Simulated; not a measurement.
# B2H (quartet): correlated methods under varied settings at scale of all distances = 1.139

What do other methods and options give for B2H (quartet) at this geometry, and how long do they take?

Program: an electronic-structure code, Gaussian basis. Level of theory: the settings change from run to run. These are calculated values, not measurements.

14 further runs of the same task are left out: 14 that didn't finish.

## Step 1: What is computed

The geometry derives from a PBE0/def2-TZVP stationary point (not a proven minimum). All distances are scaled together.

3 atoms, charge 0, spin multiplicity 4.

Atoms are counted from 1 here; the program's logs count them from 0.

Bond lengths: B1–B2 1.732 Å, B1–H3 1.342 Å. Angles: B2–B1–H3 180.0°.

## Step 2: HF/6-31G

Contents of in.yaml:

```yaml
crystal:
  periodic: [false, false, false]
  atoms:
    - {symbol: B, position_ang: [0.000000, 0.000000, 0.129914]}
    - {symbol: B, position_ang: [0.000000, 0.000000, -1.601852]}
    - {symbol: H, position_ang: [0.000000, 0.000000, 1.471938]}
basis:
  gaussian: {orbitals: 6-31G}
magnetization: {spin_polarized: false, initial_magnetization: 3}
hamiltonian: {xc: hf}
accuracy: high
scf: {lower_state_search: off}
output: {orbitals: {seedname: orbitals}}
```

Command:

```sh
$ dft run in.yaml --threads 1 --pin off --events-out ev --progress --plain --max-ram 2393MiB
```

The log of the run:

```text
Functional definition: HF
  name "HF"
  cite "Fock, Z. Phys. 61, 126 (1930) doi:10.1007/BF01340294"
  parent pbe
  exchange = exact_x
  correlation = 0
these checks for a lower state are left out or cut short: stability, starts, cluster_reference, orbital_swaps, neighbouring_geometries, increment
459 factors; integrals over basis functions are off by at most 3.1e-9 eV
mean field evaluation 1: about -1351.9205 eV, gradient 8.5e0 eV
mean field evaluation 2: about -1351.9233 eV, gradient 8.6e0 eV
mean field evaluation 4: about -1353.4406 eV, gradient 1.7e0 eV
mean field evaluation 8: about -1353.5287 eV, gradient 1.6e-1 eV
mean field evaluation 16: about -1353.5291 eV, gradient 2.7e-8 eV
mean field -1353.52910397 eV, -49.7412771161 hartree, gradient 2.7e-8 eV, S^2 3.750000; 0 other end points of the search recorded, 0 dependent functions left out
reference -1353.52910397 eV, -49.7412771161 hartree; 7, 4 occupied and 13, 16 virtual orbitals, 459 factors
Total energy: -1353.52910397 eV, -49.7412771161 hartree
Checks for a lower state left out: stability, starts, cluster_reference, orbital_swaps, neighbouring_geometries, increment
```

It took 0.42 s on 1 thread of Arm Neoverse V2, shared host.

## Step 3: MRCISD+Q(relaxed)(5,7)/6-31G

in.yaml: that of step 2 with these lines changed.

```diff
@@ -9,5 +9,2 @@
 magnetization: {spin_polarized: false, initial_magnetization: 3}
-hamiltonian: {xc: hf}
-accuracy: high
-scf: {lower_state_search: off}
-output: {orbitals: {seedname: orbitals}}
+correlation: {method: fic_mrcisd_q_relaxed, electrons: valence, active_space: {window: {electrons: 5, orbitals: 7}, states: [{multiplicity: 4, weights: [1, 0.5]}, {multiplicity: 6, weights: [1]}]}}
```

Launched as before.

The log of the run:

```text
Functional definition: HF
  name "HF"
  cite "Fock, Z. Phys. 61, 126 (1930) doi:10.1007/BF01340294"
  parent pbe
  exchange = exact_x
  correlation = 0
439 factors; integrals over basis functions are off by at most 1.3e-7 eV
mean field evaluation 1: about -1351.9205 eV, gradient 8.5e0 eV
mean field evaluation 2: about -1351.9233 eV, gradient 8.6e0 eV
mean field evaluation 4: about -1353.4406 eV, gradient 1.7e0 eV
mean field evaluation 8: about -1353.5287 eV, gradient 1.6e-1 eV
mean field evaluation 16: about -1347.8240 eV, gradient 8.0e0 eV
mean field evaluation 32: about -1351.9488 eV, gradient 1.2e1 eV
mean field -1353.52910397 eV, -49.7412771158 hartree, gradient 9.1e-7 eV, S^2 3.750000; 3 other end points of the search recorded, 0 dependent functions left out
reference -1353.52910397 eV, -49.7412771158 hartree; 7, 4 occupied and 13, 16 virtual orbitals, 439 factors
state -1354.86309088 eV, -49.7903002305 hartree
state -1351.42185832 eV, -49.6638372667 hartree
contracted CI cycle   1: correlation -0.00000000 eV, -0.0000000000 hartree, residual 7.66e0 eV
contracted CI cycle   2: correlation -1.33095911 eV, -0.0489118451 hartree, residual 1.93e0 eV
contracted CI cycle   3: correlation -1.41294153 eV, -0.0519246434 hartree, residual 8.39e-1 eV
contracted CI cycle   4: correlation -1.42968436 eV, -0.0525399311 hartree, residual 3.93e-1 eV
contracted CI cycle   5: correlation -1.43326234 eV, -0.0526714195 hartree, residual 1.44e-1 eV
contracted CI cycle   6: correlation -1.43372783 eV, -0.0526885260 hartree, residual 5.91e-2 eV
contracted CI cycle   7: correlation -1.43380623 eV, -0.0526914072 hartree, residual 2.40e-2 eV
contracted CI cycle   8: correlation -1.43382070 eV, -0.0526919388 hartree, residual 1.14e-2 eV
contracted CI cycle   9: correlation -1.43382368 eV, -0.0526920483 hartree, residual 5.01e-3 eV
contracted CI cycle  10: correlation -1.43382443 eV, -0.0526920758 hartree, residual 2.19e-3 eV
contracted CI cycle  11: correlation -1.43382456 eV, -0.0526920806 hartree, residual 9.37e-4 eV
state -1354.86309088 eV, -49.7903002305 hartree; corrected -1356.35815018 eV, -49.8452426465 hartree
contracted CI cycle   1: correlation 0.00000000 eV, 0.0000000000 hartree, residual 7.73e0 eV
contracted CI cycle   2: correlation -1.37647845 eV, -0.0505846501 hartree, residual 1.94e0 eV
contracted CI cycle   3: correlation -1.46855067 eV, -0.0539682418 hartree, residual 7.46e-1 eV
contracted CI cycle   4: correlation -1.48381613 eV, -0.0545292370 hartree, residual 2.71e-1 eV
contracted CI cycle   5: correlation -1.48615619 eV, -0.0546152326 hartree, residual 1.29e-1 eV
contracted CI cycle   6: correlation -1.48670034 eV, -0.0546352297 hartree, residual 5.98e-2 eV
contracted CI cycle   7: correlation -1.48693341 eV, -0.0546437948 hartree, residual 6.11e-2 eV
contracted CI cycle   8: correlation -1.48708752 eV, -0.0546494584 hartree, residual 3.88e-2 eV
contracted CI cycle   9: correlation -1.48715364 eV, -0.0546518883 hartree, residual 2.13e-2 eV
contracted CI cycle  10: correlation -1.48716841 eV, -0.0546524310 hartree, residual 9.43e-3 eV
contracted CI cycle  11: correlation -1.48717116 eV, -0.0546525321 hartree, residual 3.83e-3 eV
contracted CI cycle  12: correlation -1.48717155 eV, -0.0546525464 hartree, residual 1.82e-3 eV
contracted CI cycle  13: correlation -1.48717165 eV, -0.0546525500 hartree, residual 7.43e-4 eV
state -1351.42185832 eV, -49.6638372667 hartree; corrected -1352.97800815 eV, -49.7210247180 hartree
state -1347.32735476 eV, -49.5133670363 hartree
contracted CI cycle   1: correlation 0.00000000 eV, 0.0000000000 hartree, residual 7.38e0 eV
contracted CI cycle   2: correlation -1.41736574 eV, -0.0520872302 hartree, residual 1.84e0 eV
contracted CI cycle   3: correlation -1.54592902 eV, -0.0568118436 hartree, residual 9.25e-1 eV
contracted CI cycle   4: correlation -1.58422304 eV, -0.0582191229 hartree, residual 5.59e-1 eV
contracted CI cycle   5: correlation -1.60320559 eV, -0.0589167187 hartree, residual 4.21e-1 eV
contracted CI cycle   6: correlation -1.61136350 eV, -0.0592165165 hartree, residual 2.43e-1 eV
contracted CI cycle   7: correlation -1.61335491 eV, -0.0592896994 hartree, residual 1.01e-1 eV
contracted CI cycle   8: correlation -1.61366075 eV, -0.0593009388 hartree, residual 3.68e-2 eV
contracted CI cycle   9: correlation -1.61370191 eV, -0.0593024513 hartree, residual 1.24e-2 eV
contracted CI cycle  10: correlation -1.61370771 eV, -0.0593026645 hartree, residual 5.12e-3 eV
contracted CI cycle  11: correlation -1.61370872 eV, -0.0593027016 hartree, residual 2.38e-3 eV
contracted CI cycle  12: correlation -1.61370891 eV, -0.0593027086 hartree, residual 9.70e-4 eV
state -1347.32735476 eV, -49.5133670363 hartree; corrected -1349.13096593 eV, -49.5796485240 hartree
Total energy: -1352.79124807 eV, -49.7141614118 hartree
```

Run time: 2.6 s. Hardware: 1 thread of Arm Neoverse V2, shared host.

From the report: 121 determinants; active occupations (of the averaged states) 1.57, 1.00, 0.99, 0.79, 0.61, 0.03, 0.02.

## Step 4: BCCD/6-31G*

Contents of in.yaml:

```yaml
crystal:
  periodic: [false, false, false]
  atoms:
    - {symbol: B, position_ang: [0.000000, 0.000000, 0.129914]}
    - {symbol: B, position_ang: [0.000000, 0.000000, -1.601852]}
    - {symbol: H, position_ang: [0.000000, 0.000000, 1.471938]}
basis:
  gaussian: {orbitals: "6-31G*"}
magnetization: {spin_polarized: false, initial_magnetization: 3}
hamiltonian: {xc: {name: PBE0}}
correlation: {method: bccd, electrons: valence}
scf: {omitted_lower_state_checks: [cluster_reference]}
output: {forces: true}
```

The command is unchanged.

The log of the run:

```text
Functional definition: PBE0
  name "PBE0"
  cite "Adamo & Barone, J. Chem. Phys. 110, 6158 (1999) doi:10.1063/1.478522"
  cite "Perdew, Burke & Ernzerhof, Phys. Rev. Lett. 77, 3865 (1996) doi:10.1103/PhysRevLett.77.3865"
  parent pbe
  parameter a = 0.25
  parameter kappa = 0.804
  parameter beta = 0.06672455060314922
  exchange = (1 - a)*pbe_x(kappa = kappa, mu = beta*pi^2/3) + a*exact_x
  correlation = pbe_c(beta = beta)
these checks for a lower state are left out or cut short: cluster_reference
314 factors; integrals over basis functions are off by at most 8.3e-4 eV
mean field evaluation 1: about -1359.8607 eV, gradient 6.5e0 eV
mean field evaluation 2: about -1359.8600 eV, gradient 6.5e0 eV
mean field evaluation 4: about -1360.1721 eV, gradient 2.5e0 eV
mean field evaluation 8: about -1360.2240 eV, gradient 7.7e-2 eV
mean field evaluation 16: about -1360.2240 eV, gradient 3.9e-7 eV
mean field -1360.22399378 eV, -49.9873097784 hartree, gradient 3.9e-7 eV, S^2 3.750000; 0 other end points of the search recorded, 0 dependent functions left out
2 core orbitals not correlated: weight in the atoms' cores, before any rotation towards them, 1.000 or more for the frozen orbitals, at most 0.000 for the correlated occupied ones
reference -1353.58385704 eV, -49.7432892540 hartree; 5, 2 occupied and 25, 28 virtual orbitals, 314 factors
second order -3.08086015 eV of doubles, -0.14526864 eV of singles
cycle   1  -3.54208682 eV  change   -3.2e-1 eV  update   5.9e-2
cycle   2  -3.68971829 eV  change   -1.5e-1 eV  update   2.2e-2
cycle   3  -3.71938885 eV  change   -3.0e-2 eV  update   9.4e-3
cycle   4  -3.72382899 eV  change   -4.4e-3 eV  update   4.5e-3
cycle   5  -3.72431906 eV  change   -4.9e-4 eV  update   2.4e-3
cycle   6  -3.72450992 eV  change   -1.9e-4 eV  update   1.0e-3
cycle   7  -3.72468976 eV  change   -1.8e-4 eV  update   3.1e-4
cycle   8  -3.72473308 eV  change   -4.3e-5 eV  update   1.0e-4
cycle   9  -3.72473618 eV  change   -3.1e-6 eV  update   3.7e-5
cycle  10  -3.72473589 eV  change    2.9e-7 eV  update   1.3e-5
cycle  11  -3.72473631 eV  change   -4.3e-7 eV  update   5.0e-6
cycle  12  -3.72473548 eV  change    8.3e-7 eV  update   1.7e-6
cycle  13  -3.72473504 eV  change    4.4e-7 eV  update   7.6e-7
the calculation of the forces begins
Total energy: -1357.30859208 eV, -49.8801707420 hartree
Atom 0 at     0.000000     0.000000     0.129914 Å, force    -0.000000     0.000000    -1.623021 eV/Å
Atom 1 at     0.000000     0.000000    -1.601852 Å, force     0.000000     0.000000     4.481559 eV/Å
Atom 2 at     0.000000     0.000000     1.471938 Å, force    -0.000000     0.000000    -2.858538 eV/Å
Dipole moment:     0.000000    -0.000000     0.114880 e Å
Checks for a lower state left out: cluster_reference
```

Wall time 1.7 s (1 thread of Arm Neoverse V2, shared host).

From the report: correlation -3.7247 eV; largest double amplitude 0.12.

## Step 5: CCSD(T) on UHF/6-31G

Contents of in.yaml:

```yaml
crystal:
  periodic: [false, false, false]
  atoms:
    - {symbol: B, position_ang: [0.000000, 0.000000, 0.129914]}
    - {symbol: B, position_ang: [0.000000, 0.000000, -1.601852]}
    - {symbol: H, position_ang: [0.000000, 0.000000, 1.471938]}
basis:
  gaussian: {orbitals: 6-31G}
magnetization: {spin_polarized: true, initial_magnetization: 3}
correlation: {method: ccsd_t, electrons: outside_noble_gas}
scf: {lower_state_search: off}
output: {forces: true}
```

Launched as before.

The log of the run:

```text
Functional definition: HF
  name "HF"
  cite "Fock, Z. Phys. 61, 126 (1930) doi:10.1007/BF01340294"
  parent pbe
  exchange = exact_x
  correlation = 0
these checks for a lower state are left out or cut short: starts, cluster_reference, orbital_swaps, neighbouring_geometries, increment
284 factors; integrals over basis functions are off by at most 2.8e-4 eV
mean field evaluation 1: about -1351.9887 eV, gradient 7.8e0 eV
mean field evaluation 2: about -1351.9931 eV, gradient 7.8e0 eV
mean field evaluation 4: about -1353.4354 eV, gradient 1.9e0 eV
mean field evaluation 8: about -1353.5719 eV, gradient 2.4e-1 eV
mean field -1353.57450685 eV, -49.7429456410 hartree, gradient 8.0e-6 eV, S^2 3.758103; 0 other end points of the search recorded, 0 dependent functions left out
2 core orbitals not correlated: weight in the atoms' cores, before any rotation towards them, 1.000 or more for the frozen orbitals, at most 0.000 for the correlated occupied ones
reference -1353.57450685 eV, -49.7429456410 hartree; 5, 2 occupied and 13, 16 virtual orbitals, 284 factors
second order -2.01453770 eV of doubles, -0.00000000 eV of singles
cycle   1  -2.40763561 eV  change   -3.9e-1 eV  update   6.4e-2
cycle   2  -2.61781882 eV  change   -2.1e-1 eV  update   3.1e-2
cycle   3  -2.64751448 eV  change   -3.0e-2 eV  update   1.2e-2
cycle   4  -2.65367968 eV  change   -6.2e-3 eV  update   5.1e-3
cycle   5  -2.65479134 eV  change   -1.1e-3 eV  update   2.0e-3
cycle   6  -2.65452010 eV  change    2.7e-4 eV  update   5.4e-4
cycle   7  -2.65469792 eV  change   -1.8e-4 eV  update   1.7e-4
cycle   8  -2.65471222 eV  change   -1.4e-5 eV  update   6.6e-5
cycle   9  -2.65468758 eV  change    2.5e-5 eV  update   2.8e-5
cycle  10  -2.65469392 eV  change   -6.3e-6 eV  update   9.2e-6
cycle  11  -2.65469503 eV  change   -1.1e-6 eV  update   3.1e-6
cycle  12  -2.65469491 eV  change    1.2e-7 eV  update   1.2e-6
cycle  13  -2.65469449 eV  change    4.2e-7 eV  update   4.2e-7
cycle  14  -2.65469453 eV  change   -3.9e-8 eV  update   1.6e-7
perturbative correction -0.08056139 eV, -0.0029605766 hartree
the calculation of the forces begins
Total energy: -1356.30976277 eV, -49.8434644422 hartree
Atom 0 at     0.000000     0.000000     0.129914 Å, force    -0.000000    -0.000000    -1.146167 eV/Å
Atom 1 at     0.000000     0.000000    -1.601852 Å, force    -0.000000     0.000000     3.679843 eV/Å
Atom 2 at     0.000000     0.000000     1.471938 Å, force    -0.000000     0.000000    -2.533675 eV/Å
Dipole moment:     0.000000     0.000000     0.082421 e Å
Checks for a lower state left out: starts, cluster_reference, orbital_swaps, neighbouring_geometries, increment
```

It took 0.39 s on 1 thread of Arm Neoverse V2, shared host.

From the report: ⟨S²⟩ of the determinant 3.758 (pure quartet: 3.75); correlation -2.7353 eV; T1 0.024; largest double amplitude 0.12.

(Part 1 of 2 ends here.)
